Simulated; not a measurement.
**Nd, dhcp: geometry optimisation**

Level of theory: DFT, revPBE, plane waves (420 eV) with PAW, scalar-relativistic. The PAW files were generated under PBE, with cores re-solved for the functional.

k-point mesh 10×10×3, Fermi-Dirac smearing 0.05 eV, starting moments 3.00 ×4 μB. Cell and atoms relax.

Starting structure:

```
Nd
1.0
     3.65790    0.00000    0.00000
    -1.82895    3.16783    0.00000
     0.00000    0.00000   11.79920
Nd
4
Direct
  0.00000 0.00000 0.00000
  0.00000 0.00000 0.50000
  0.33333 0.66667 0.75000
  0.66667 0.33333 0.25000
```

The pressure at the start is 1.6 GPa. By how much does the volume change?

From 34.18 to 37.36 Å³ per atom, 9.3 %. The final cell has a = 3.774 Å, c = 12.115 Å (c/a = 3.210).

How much energy does the relaxation gain?

15.9 meV per atom.

Which magnetic state does it end in?

ferromagnetic, net 4.24 μB per atom; moments 3.90 ×2, 3.83 ×2 μB.

The f occupation was not exhaustively searched.

The revPBE relaxation behind this (4 atoms in its input) needed 45 s on 4 threads (processor not recorded). The program was a development build.
